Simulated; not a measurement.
## How well does each level of theory give the dielectric constant ε0 (ions relaxed) of zinc-blende AlP?

Reference value: 9.6 (measured, temperature not stated, no zero-point or thermal correction; as tabulated in Yamaguchi and Ishii (2022), arXiv:2203.10441).

```json
[
 {"level (code)": "LDA", "value": "10.5", "cell (Å³/atom)": "20.05", "difference (%)": "+9.4"},
 {"level (code)": "BLYP", "value": "10.3", "cell (Å³/atom)": "21.50", "difference (%)": "+7.3"},
 {"level (code)": "PBE", "value": "10.4", "cell (Å³/atom)": "20.88", "difference (%)": "+8.3"},
 {"level (code)": "PBEsol", "value": "10.5", "cell (Å³/atom)": "20.46", "difference (%)": "+9.4"},
 {"level (code)": "revPBE", "value": "10.3", "cell (Å³/atom)": "21.19", "difference (%)": "+7.3"},
 {"level (code)": "RPBE", "value": "10.3", "cell (Å³/atom)": "21.29", "difference (%)": "+7.3"},
 {"level (code)": "PBE-D3(BJ)", "value": "10.2", "cell (Å³/atom)": "20.26", "difference (%)": "+6.2"}
]
```

Once the reference is moved by up to 3.0 % (a margin picked here for doubts on the reference and the settings, and for temperature and zero-point motion) and values within 1.7 % count as equal, the nearest can be PBE-D3(BJ) (+6.2 %), BLYP (+7.3 %), revPBE (+7.3 %) or RPBE (+7.3 %). By the same margin the farthest can be PBEsol (+9.4 %), LDA (+9.4 %) or PBE (+8.3 %). Within 20 %: LDA, BLYP, PBE, PBEsol, revPBE, RPBE, PBE-D3(BJ). All 7 levels lie above the reference.

The measured value isn't corrected to a static lattice, so vibrations enter the comparison.  PBE-D3(BJ): the dispersion coefficients are held fixed in the derivatives. Each level is taken at its own relaxed cell. The program's density-functional and Hartree–Fock values are scalar-relativistic unless marked +SOC, with PAW data made under PBE.

Differences are worked out from the printed values.

The program is a first-principles code.
